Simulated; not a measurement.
# SiO2 (triplet): PBE, r2SCAN, PBE0, B3LYP, r2SCAN0, CAM-B3LYP over vertical spin and charge gaps and displaced geometries, cc-pVDZ, part 2 of 3

Gaussian basis; cc-pVDZ, all electrons in the functionals. The steps go on from the part before.

## 16. PBE0, charge 0, triplet

Input file in.yaml:

```yaml
crystal:
  periodic: [false, false, false]
  atoms:
    - {symbol: O, position_ang: [0.000000, -0.345870, 1.455845]}
    - {symbol: O, position_ang: [0.000000, 0.564635, 0.468388]}
    - {symbol: Si, position_ang: [0.000000, -0.124623, -1.096174]}
basis:
  gaussian: {orbitals: cc-pVDZ}
magnetization: {spin_polarized: true, initial_magnetization: 2}
hamiltonian: {xc: {name: PBE0}}
output: {forces: true, orbitals: {seedname: orbitals}}
```

On the command line:

```sh
> dft run in.yaml --threads 1 --pin off --events-out ev --progress --plain --max-ram 2393MiB
```

Standard output:

```text
Functional definition: PBE0
  name "PBE0"
  cite "Adamo & Barone, J. Chem. Phys. 110, 6158 (1999) doi:10.1063/1.478522"
  cite "Perdew, Burke & Ernzerhof, Phys. Rev. Lett. 77, 3865 (1996) doi:10.1103/PhysRevLett.77.3865"
  parent pbe
  parameter a = 0.25
  parameter kappa = 0.804
  parameter beta = 0.06672455060314922
  exchange = (1 - a)*pbe_x(kappa = kappa, mu = beta*pi^2/3) + a*exact_x
  correlation = pbe_c(beta = beta)
449 factors; integrals over basis functions are off by at most 8.4e-4 eV
mean field evaluation 1: about -11957.1941 eV, gradient 1.8e1 eV
mean field evaluation 2: about -11955.6461 eV, gradient 2.6e1 eV
mean field evaluation 4: about -11958.7137 eV, gradient 2.8e0 eV
mean field evaluation 8: about -11958.8445 eV, gradient 9.4e-2 eV
mean field evaluation 16: about -11958.8446 eV, gradient 4.6e-5 eV
mean field evaluation 32: about -11958.7680 eV, gradient 7.2e-1 eV
mean field -11958.84455967 eV, -439.4794315719 hartree, gradient 6.1e-6 eV, S^2 2.010022; 2 other end points of the search recorded, 0 dependent functions left out
the calculation of the forces begins
reference -11958.84457785 eV, -439.4794322399 hartree; 16, 14 occupied and 30, 32 virtual orbitals, 449 factors
Total energy: -11958.84457785 eV, -439.4794322399 hartree
Atom 0 at     0.000000    -0.345870     1.455845 Å, force    -0.000000    -0.117006     0.141458 eV/Å
Atom 1 at     0.000000     0.564635     0.468388 Å, force     0.000000     0.540286     0.838588 eV/Å
Atom 2 at     0.000000    -0.124623    -1.096174 Å, force     0.000000    -0.423279    -0.980046 eV/Å
Dipole moment:    -0.000000    -0.054074    -0.335646 e Å
```

Run time: 3.1 s. Hardware: 1 thread of Arm Neoverse V1, shared host.

From the report: ⟨S²⟩ of the determinant 2.010 (pure triplet: 2.00).

## 17. PBE0, charge 0, singlet

in.yaml, as its differences from that of step 16:

```diff
@@ -8,4 +8,4 @@
   gaussian: {orbitals: cc-pVDZ}
-magnetization: {spin_polarized: true, initial_magnetization: 2}
+magnetization: {spin_polarized: true, initial_magnetization: 0}
 hamiltonian: {xc: {name: PBE0}}
-output: {forces: true, orbitals: {seedname: orbitals}}
+output: {orbitals: {seedname: orbitals}}
```

The command is unchanged.

Standard output, cut to the lines that bear on the results:

```text
Functional definition: PBE0
  name "PBE0"
  cite "Adamo & Barone, J. Chem. Phys. 110, 6158 (1999) doi:10.1063/1.478522"
  cite "Perdew, Burke & Ernzerhof, Phys. Rev. Lett. 77, 3865 (1996) doi:10.1103/PhysRevLett.77.3865"
  parent pbe
[...]
449 factors; integrals over basis functions are off by at most 8.4e-4 eV
[...]
mean field -11958.92371561 eV, -439.4823404990 hartree, gradient 4.5e-6 eV, S^2 0.630021; 12 other end points of the search recorded, 0 dependent functions left out
reference -11958.92373362 eV, -439.4823411608 hartree; 15, 15 occupied and 31, 31 virtual orbitals, 449 factors
Total energy: -11958.92373362 eV, -439.4823411608 hartree
```

Wall time 10 s (1 thread of Arm Neoverse V1, shared host).

From the report: ⟨S²⟩ of the determinant 0.630 (pure singlet: 0.00). The determinant of PBE0 (⟨S²⟩ 0.63) is far from a pure spin state, so its energy mixes those of several spin states; that is harmless only where they are near-degenerate.

From charge 0, triplet: -7.6 kJ/mol.

## 18. PBE0, charge 0, quintet

in.yaml, as its differences from that of step 17:

```diff
@@ -8,3 +8,3 @@
   gaussian: {orbitals: cc-pVDZ}
-magnetization: {spin_polarized: true, initial_magnetization: 0}
+magnetization: {spin_polarized: true, initial_magnetization: 4}
 hamiltonian: {xc: {name: PBE0}}
```

The command is unchanged.

Standard output, cut to the lines that bear on the results:

```text
Functional definition: PBE0
  name "PBE0"
  cite "Adamo & Barone, J. Chem. Phys. 110, 6158 (1999) doi:10.1063/1.478522"
  cite "Perdew, Burke & Ernzerhof, Phys. Rev. Lett. 77, 3865 (1996) doi:10.1103/PhysRevLett.77.3865"
  parent pbe
[...]
450 factors; integrals over basis functions are off by at most 8.4e-4 eV
[...]
mean field -11956.05805164 eV, -439.3770292907 hartree, gradient 3.1e-5 eV, S^2 6.007690; 3 other end points of the search recorded, 0 dependent functions left out
reference -11956.05807022 eV, -439.3770299735 hartree; 17, 13 occupied and 29, 33 virtual orbitals, 450 factors
Total energy: -11956.05807022 eV, -439.3770299735 hartree
```

Wall time 2 s (1 thread of Arm Neoverse V1, shared host).

From the report: ⟨S²⟩ of the determinant 6.008 (pure quintet: 6.00).

From charge 0, triplet: +268.9 kJ/mol.

## 19. PBE0, charge 1, doublet

in.yaml, as its differences from that of step 18:

```diff
@@ -8,4 +8,5 @@
   gaussian: {orbitals: cc-pVDZ}
-magnetization: {spin_polarized: true, initial_magnetization: 4}
+total_charge: 1
+magnetization: {spin_polarized: true, initial_magnetization: 1}
 hamiltonian: {xc: {name: PBE0}}
-output: {orbitals: {seedname: orbitals}}
+output: {forces: true, orbitals: {seedname: orbitals}}
```

The command is unchanged.

Standard output:

```text
Functional definition: PBE0
  name "PBE0"
  cite "Adamo & Barone, J. Chem. Phys. 110, 6158 (1999) doi:10.1063/1.478522"
  cite "Perdew, Burke & Ernzerhof, Phys. Rev. Lett. 77, 3865 (1996) doi:10.1103/PhysRevLett.77.3865"
  parent pbe
  parameter a = 0.25
  parameter kappa = 0.804
  parameter beta = 0.06672455060314922
  exchange = (1 - a)*pbe_x(kappa = kappa, mu = beta*pi^2/3) + a*exact_x
  correlation = pbe_c(beta = beta)
446 factors; integrals over basis functions are off by at most 8.4e-4 eV
mean field evaluation 1: about -11921.4855 eV, gradient 6.7e1 eV
mean field evaluation 2: about -11601.4909 eV, gradient 2.1e2 eV
mean field evaluation 4: about -11938.2443 eV, gradient 5.2e1 eV
mean field evaluation 8: about -11950.5105 eV, gradient 6.2e-1 eV
mean field evaluation 16: about -11950.6054 eV, gradient 1.1e-2 eV
mean field evaluation 32: about -11950.7192 eV, gradient 4.7e-1 eV
mean field -11950.75573789 eV, -439.1821728541 hartree, gradient 1.8e-7 eV, S^2 0.754276; 4 other end points of the search recorded, 0 dependent functions left out
the calculation of the forces begins
reference -11950.75575515 eV, -439.1821734885 hartree; 15, 14 occupied and 31, 32 virtual orbitals, 446 factors
Total energy: -11950.75575515 eV, -439.1821734885 hartree
Atom 0 at     0.000000    -0.345870     1.455845 Å, force    -0.000000    -0.459614     0.009664 eV/Å
Atom 1 at     0.000000     0.564635     0.468388 Å, force    -0.000000     0.447118    -0.683722 eV/Å
Atom 2 at     0.000000    -0.124623    -1.096174 Å, force     0.000000     0.012495     0.674058 eV/Å
Dipole moment:    -0.000000    -0.191742    -1.111139 e Å
```

Wall time 5.5 s (1 thread of Arm Neoverse V1, shared host).

From the report: ⟨S²⟩ of the determinant 0.754 (pure doublet: 0.75).

From charge 0, triplet: +780.5 kJ/mol.

## 20. PBE0, charge 1, quartet

in.yaml, as its differences from that of step 19:

```diff
@@ -9,3 +9,3 @@
 total_charge: 1
-magnetization: {spin_polarized: true, initial_magnetization: 1}
+magnetization: {spin_polarized: true, initial_magnetization: 3}
 hamiltonian: {xc: {name: PBE0}}
```

The command is unchanged.

Standard output:

```text
Functional definition: PBE0
  name "PBE0"
  cite "Adamo & Barone, J. Chem. Phys. 110, 6158 (1999) doi:10.1063/1.478522"
  cite "Perdew, Burke & Ernzerhof, Phys. Rev. Lett. 77, 3865 (1996) doi:10.1103/PhysRevLett.77.3865"
  parent pbe
  parameter a = 0.25
  parameter kappa = 0.804
  parameter beta = 0.06672455060314922
  exchange = (1 - a)*pbe_x(kappa = kappa, mu = beta*pi^2/3) + a*exact_x
  correlation = pbe_c(beta = beta)
446 factors; integrals over basis functions are off by at most 8.4e-4 eV
mean field evaluation 1: about -11917.7063 eV, gradient 6.8e1 eV
mean field evaluation 2: about -11633.4958 eV, gradient 2.0e2 eV
mean field evaluation 4: about -11941.1153 eV, gradient 4.1e1 eV
mean field evaluation 8: about -11948.6733 eV, gradient 7.6e-1 eV
mean field evaluation 16: about -11948.6769 eV, gradient 7.9e-4 eV
mean field evaluation 32: about -11948.2143 eV, gradient 2.3e0 eV
mean field -11948.67685539 eV, -439.1057753314 hartree, gradient 3.6e-5 eV, S^2 3.763209; 5 other end points of the search recorded, 0 dependent functions left out
the calculation of the forces begins
reference -11948.67687457 eV, -439.1057760362 hartree; 16, 13 occupied and 30, 33 virtual orbitals, 446 factors
Total energy: -11948.67687457 eV, -439.1057760362 hartree
Atom 0 at     0.000000    -0.345870     1.455845 Å, force    -0.000000     2.675560    -1.667197 eV/Å
Atom 1 at     0.000000     0.564635     0.468388 Å, force     0.000000    -1.624580     5.683594 eV/Å
Atom 2 at     0.000000    -0.124623    -1.096174 Å, force    -0.000000    -1.050980    -4.016397 eV/Å
Dipole moment:    -0.000000    -0.142959    -0.273848 e Å
```

Run time: 2.4 s. Hardware: 1 thread of Arm Neoverse V1, shared host.

From the report: ⟨S²⟩ of the determinant 3.763 (pure quartet: 3.75).

From charge 0, triplet: +981.0 kJ/mol.

## 21. PBE0, displaced geometry v1

Input file in.yaml:

```yaml
crystal:
  periodic: [false, false, false]
  atoms:
    - {symbol: O, position_ang: [-0.021809, -0.361750, 1.483947]}
    - {symbol: O, position_ang: [-0.022642, 0.532613, 0.485337]}
    - {symbol: Si, position_ang: [0.025322, -0.097335, -1.121838]}
basis:
  gaussian: {orbitals: cc-pVDZ}
magnetization: {spin_polarized: true, initial_magnetization: 2}
hamiltonian: {xc: {name: PBE0}}
output: {orbitals: {seedname: orbitals}}
```

The command is unchanged.

Standard output, cut to the lines that bear on the results:

```text
Functional definition: PBE0
  name "PBE0"
  cite "Adamo & Barone, J. Chem. Phys. 110, 6158 (1999) doi:10.1063/1.478522"
  cite "Perdew, Burke & Ernzerhof, Phys. Rev. Lett. 77, 3865 (1996) doi:10.1103/PhysRevLett.77.3865"
  parent pbe
[...]
449 factors; integrals over basis functions are off by at most 8.3e-4 eV
[...]
mean field -11958.85405114 eV, -439.4797803769 hartree, gradient 9.7e-6 eV, S^2 2.010042; 2 other end points of the search recorded, 0 dependent functions left out
reference -11958.85406940 eV, -439.4797810479 hartree; 16, 14 occupied and 30, 32 virtual orbitals, 449 factors
Total energy: -11958.85406940 eV, -439.4797810479 hartree
```

It took 2.7 s on 1 thread of Arm Neoverse V1, shared host.

From the report: ⟨S²⟩ of the determinant 2.010 (pure triplet: 2.00).

From charge 0, triplet: -0.9 kJ/mol.

## 22. PBE0, displaced geometry v2

Input file in.yaml:

```yaml
crystal:
  periodic: [false, false, false]
  atoms:
    - {symbol: O, position_ang: [0.085156, -0.336858, 1.451163]}
    - {symbol: O, position_ang: [-0.079718, 0.582021, 0.475299]}
    - {symbol: Si, position_ang: [-0.003098, -0.139661, -1.097443]}
basis:
  gaussian: {orbitals: cc-pVDZ}
magnetization: {spin_polarized: true, initial_magnetization: 2}
hamiltonian: {xc: {name: PBE0}}
output: {orbitals: {seedname: orbitals}}
```

The command is unchanged.

Standard output, cut to the lines that bear on the results:

```text
Functional definition: PBE0
  name "PBE0"
  cite "Adamo & Barone, J. Chem. Phys. 110, 6158 (1999) doi:10.1063/1.478522"
  cite "Perdew, Burke & Ernzerhof, Phys. Rev. Lett. 77, 3865 (1996) doi:10.1103/PhysRevLett.77.3865"
  parent pbe
[...]
450 factors; integrals over basis functions are off by at most 8.3e-4 eV
[...]
mean field -11958.86152857 eV, -439.4800551675 hartree, gradient 6.4e-6 eV, S^2 2.009983; 2 other end points of the search recorded, 0 dependent functions left out
reference -11958.86154666 eV, -439.4800558321 hartree; 16, 14 occupied and 30, 32 virtual orbitals, 450 factors
Total energy: -11958.86154666 eV, -439.4800558321 hartree
```

Wall time 2.8 s (1 thread of Arm Neoverse V1, shared host).

From the report: ⟨S²⟩ of the determinant 2.010 (pure triplet: 2.00).

From charge 0, triplet: -1.6 kJ/mol.

## 23. B3LYP, charge 0, triplet

Input file in.yaml:

```yaml
crystal:
  periodic: [false, false, false]
  atoms:
    - {symbol: O, position_ang: [0.000000, -0.345870, 1.455845]}
    - {symbol: O, position_ang: [0.000000, 0.564635, 0.468388]}
    - {symbol: Si, position_ang: [0.000000, -0.124623, -1.096174]}
basis:
  gaussian: {orbitals: cc-pVDZ}
magnetization: {spin_polarized: true, initial_magnetization: 2}
hamiltonian: {xc: {name: B3LYP}}
```

Launched as before.

Standard output, cut to the lines that bear on the results:

```text
Functional definition: B3LYP
  name "B3LYP"
  cite "Stephens, Devlin, Chabalowski & Frisch, J. Phys. Chem. 98, 11623 (1994) doi:10.1021/j100096a001"
  cite "Becke, Phys. Rev. A 38, 3098 (1988) doi:10.1103/PhysRevA.38.3098"
  cite "Lee, Yang & Parr, Phys. Rev. B 37, 785 (1988) doi:10.1103/PhysRevB.37.785"
  cite "Vosko, Wilk & Nusair, Can. J. Phys. 58, 1200 (1980) doi:10.1139/p80-159"
[...]
449 factors; integrals over basis functions are off by at most 8.4e-4 eV
[...]
mean field -11966.92870329 eV, -439.7765183702 hartree, gradient 8.1e-6 eV, S^2 2.007467; 2 other end points of the search recorded, 0 dependent functions left out
reference -11966.92886490 eV, -439.7765243094 hartree; 16, 14 occupied and 30, 32 virtual orbitals, 449 factors
Total energy: -11966.92886490 eV, -439.7765243094 hartree
```

It took 2.5 s on 1 thread of Arm Neoverse V1, shared host.

From the report: ⟨S²⟩ of the determinant 2.007 (pure triplet: 2.00).

## 24. B3LYP, charge 0, singlet

in.yaml, as its differences from that of step 23:

```diff
@@ -8,3 +8,3 @@
   gaussian: {orbitals: cc-pVDZ}
-magnetization: {spin_polarized: true, initial_magnetization: 2}
+magnetization: {spin_polarized: true, initial_magnetization: 0}
 hamiltonian: {xc: {name: B3LYP}}
```

Same command.

Standard output, cut to the lines that bear on the results:

```text
Functional definition: B3LYP
  name "B3LYP"
  cite "Stephens, Devlin, Chabalowski & Frisch, J. Phys. Chem. 98, 11623 (1994) doi:10.1021/j100096a001"
  cite "Becke, Phys. Rev. A 38, 3098 (1988) doi:10.1103/PhysRevA.38.3098"
  cite "Lee, Yang & Parr, Phys. Rev. B 37, 785 (1988) doi:10.1103/PhysRevB.37.785"
  cite "Vosko, Wilk & Nusair, Can. J. Phys. 58, 1200 (1980) doi:10.1139/p80-159"
[...]
449 factors; integrals over basis functions are off by at most 8.4e-4 eV
[...]
mean field -11967.11633224 eV, -439.7834136071 hartree, gradient 9.5e-6 eV, S^2 0.446269; 12 other end points of the search recorded, 0 dependent functions left out
reference -11967.11649440 eV, -439.7834195662 hartree; 15, 15 occupied and 31, 31 virtual orbitals, 449 factors
Total energy: -11967.11649440 eV, -439.7834195662 hartree
```

Wall time 12 s (1 thread of Arm Neoverse V1, shared host).

From the report: ⟨S²⟩ of the determinant 0.446 (pure singlet: 0.00).

From charge 0, triplet: -18.1 kJ/mol.

## 25. B3LYP, charge 0, quintet

in.yaml, as its differences from that of step 24:

```diff
@@ -8,3 +8,3 @@
   gaussian: {orbitals: cc-pVDZ}
-magnetization: {spin_polarized: true, initial_magnetization: 0}
+magnetization: {spin_polarized: true, initial_magnetization: 4}
 hamiltonian: {xc: {name: B3LYP}}
```

The command is unchanged.

Standard output, cut to the lines that bear on the results:

```text
Functional definition: B3LYP
  name "B3LYP"
  cite "Stephens, Devlin, Chabalowski & Frisch, J. Phys. Chem. 98, 11623 (1994) doi:10.1021/j100096a001"
  cite "Becke, Phys. Rev. A 38, 3098 (1988) doi:10.1103/PhysRevA.38.3098"
  cite "Lee, Yang & Parr, Phys. Rev. B 37, 785 (1988) doi:10.1103/PhysRevB.37.785"
  cite "Vosko, Wilk & Nusair, Can. J. Phys. 58, 1200 (1980) doi:10.1139/p80-159"
[...]
450 factors; integrals over basis functions are off by at most 8.4e-4 eV
[...]
mean field -11964.00502888 eV, -439.6690753176 hartree, gradient 4.8e-5 eV, S^2 6.007326; 1 other end points of the search recorded, 0 dependent functions left out
reference -11964.00518531 eV, -439.6690810662 hartree; 17, 13 occupied and 29, 33 virtual orbitals, 450 factors
Total energy: -11964.00518531 eV, -439.6690810662 hartree
```

It took 1.6 s on 1 thread of Arm Neoverse V1, shared host.

From the report: ⟨S²⟩ of the determinant 6.007 (pure quintet: 6.00).

From charge 0, triplet: +282.1 kJ/mol.

## 26. B3LYP, charge 1, doublet

in.yaml, as its differences from that of step 25:

```diff
@@ -8,3 +8,4 @@
   gaussian: {orbitals: cc-pVDZ}
-magnetization: {spin_polarized: true, initial_magnetization: 4}
+total_charge: 1
+magnetization: {spin_polarized: true, initial_magnetization: 1}
 hamiltonian: {xc: {name: B3LYP}}
```

Launched as before.

Standard output, cut to the lines that bear on the results:

```text
Functional definition: B3LYP
  name "B3LYP"
  cite "Stephens, Devlin, Chabalowski & Frisch, J. Phys. Chem. 98, 11623 (1994) doi:10.1021/j100096a001"
  cite "Becke, Phys. Rev. A 38, 3098 (1988) doi:10.1103/PhysRevA.38.3098"
  cite "Lee, Yang & Parr, Phys. Rev. B 37, 785 (1988) doi:10.1103/PhysRevB.37.785"
  cite "Vosko, Wilk & Nusair, Can. J. Phys. 58, 1200 (1980) doi:10.1139/p80-159"
[...]
446 factors; integrals over basis functions are off by at most 8.4e-4 eV
[...]
mean field -11958.92659448 eV, -439.4824462956 hartree, gradient 1.6e-6 eV, S^2 0.754151; 2 other end points of the search recorded, 0 dependent functions left out
reference -11958.92675962 eV, -439.4824523645 hartree; 15, 14 occupied and 31, 32 virtual orbitals, 446 factors
Total energy: -11958.92675962 eV, -439.4824523645 hartree
```

Run time: 4.7 s. Hardware: 1 thread of Arm Neoverse V1, shared host.

From the report: ⟨S²⟩ of the determinant 0.754 (pure doublet: 0.75).

From charge 0, triplet: +772.1 kJ/mol.

## 27. B3LYP, charge 1, quartet

in.yaml, as its differences from that of step 26:

```diff
@@ -9,3 +9,3 @@
 total_charge: 1
-magnetization: {spin_polarized: true, initial_magnetization: 1}
+magnetization: {spin_polarized: true, initial_magnetization: 3}
 hamiltonian: {xc: {name: B3LYP}}
```

The command is unchanged.

Standard output, cut to the lines that bear on the results:

```text
Functional definition: B3LYP
  name "B3LYP"
  cite "Stephens, Devlin, Chabalowski & Frisch, J. Phys. Chem. 98, 11623 (1994) doi:10.1021/j100096a001"
  cite "Becke, Phys. Rev. A 38, 3098 (1988) doi:10.1103/PhysRevA.38.3098"
  cite "Lee, Yang & Parr, Phys. Rev. B 37, 785 (1988) doi:10.1103/PhysRevB.37.785"
  cite "Vosko, Wilk & Nusair, Can. J. Phys. 58, 1200 (1980) doi:10.1139/p80-159"
[...]
446 factors; integrals over basis functions are off by at most 8.4e-4 eV
[...]
mean field -11956.79914671 eV, -439.4042640319 hartree, gradient 6.5e-6 eV, S^2 3.761092; 1 other end points of the search recorded, 0 dependent functions left out
reference -11956.79931466 eV, -439.4042702039 hartree; 16, 13 occupied and 30, 33 virtual orbitals, 446 factors
Total energy: -11956.79931466 eV, -439.4042702039 hartree
```

Run time: 1.7 s. Hardware: 1 thread of Arm Neoverse V1, shared host.

From the report: ⟨S²⟩ of the determinant 3.761 (pure quartet: 3.75).

From charge 0, triplet: +977.4 kJ/mol.

## 28. B3LYP, displaced geometry v1

Input file in.yaml:

```yaml
crystal:
  periodic: [false, false, false]
  atoms:
    - {symbol: O, position_ang: [-0.021809, -0.361750, 1.483947]}
    - {symbol: O, position_ang: [-0.022642, 0.532613, 0.485337]}
    - {symbol: Si, position_ang: [0.025322, -0.097335, -1.121838]}
basis:
  gaussian: {orbitals: cc-pVDZ}
magnetization: {spin_polarized: true, initial_magnetization: 2}
hamiltonian: {xc: {name: B3LYP}}
```

Launched as before.

Standard output, cut to the lines that bear on the results:

```text
Functional definition: B3LYP
  name "B3LYP"
  cite "Stephens, Devlin, Chabalowski & Frisch, J. Phys. Chem. 98, 11623 (1994) doi:10.1021/j100096a001"
  cite "Becke, Phys. Rev. A 38, 3098 (1988) doi:10.1103/PhysRevA.38.3098"
  cite "Lee, Yang & Parr, Phys. Rev. B 37, 785 (1988) doi:10.1103/PhysRevB.37.785"
  cite "Vosko, Wilk & Nusair, Can. J. Phys. 58, 1200 (1980) doi:10.1139/p80-159"
[...]
449 factors; integrals over basis functions are off by at most 8.3e-4 eV
[...]
mean field -11966.94215959 eV, -439.7770128803 hartree, gradient 9.4e-6 eV, S^2 2.007418; 2 other end points of the search recorded, 0 dependent functions left out
reference -11966.94232211 eV, -439.7770188527 hartree; 16, 14 occupied and 30, 32 virtual orbitals, 449 factors
Total energy: -11966.94232211 eV, -439.7770188527 hartree
```

Wall time 2.8 s (1 thread of Arm Neoverse V1, shared host).

From the report: ⟨S²⟩ of the determinant 2.007 (pure triplet: 2.00).

From charge 0, triplet: -1.3 kJ/mol.

## 29. B3LYP, displaced geometry v2

Input file in.yaml:

```yaml
crystal:
  periodic: [false, false, false]
  atoms:
    - {symbol: O, position_ang: [0.085156, -0.336858, 1.451163]}
    - {symbol: O, position_ang: [-0.079718, 0.582021, 0.475299]}
    - {symbol: Si, position_ang: [-0.003098, -0.139661, -1.097443]}
basis:
  gaussian: {orbitals: cc-pVDZ}
magnetization: {spin_polarized: true, initial_magnetization: 2}
hamiltonian: {xc: {name: B3LYP}}
```

The command is unchanged.

Standard output, cut to the lines that bear on the results:

```text
Functional definition: B3LYP
  name "B3LYP"
  cite "Stephens, Devlin, Chabalowski & Frisch, J. Phys. Chem. 98, 11623 (1994) doi:10.1021/j100096a001"
  cite "Becke, Phys. Rev. A 38, 3098 (1988) doi:10.1103/PhysRevA.38.3098"
  cite "Lee, Yang & Parr, Phys. Rev. B 37, 785 (1988) doi:10.1103/PhysRevB.37.785"
  cite "Vosko, Wilk & Nusair, Can. J. Phys. 58, 1200 (1980) doi:10.1139/p80-159"
[...]
450 factors; integrals over basis functions are off by at most 8.3e-4 eV
[...]
mean field -11966.95286958 eV, -439.7774064650 hartree, gradient 5.7e-6 eV, S^2 2.007496; 2 other end points of the search recorded, 0 dependent functions left out
reference -11966.95303076 eV, -439.7774123882 hartree; 16, 14 occupied and 30, 32 virtual orbitals, 450 factors
Total energy: -11966.95303076 eV, -439.7774123882 hartree
```

Wall time 2.7 s (1 thread of Arm Neoverse V1, shared host).

From the report: ⟨S²⟩ of the determinant 2.007 (pure triplet: 2.00).

From charge 0, triplet: -2.3 kJ/mol.

[end of part 2 of 3]
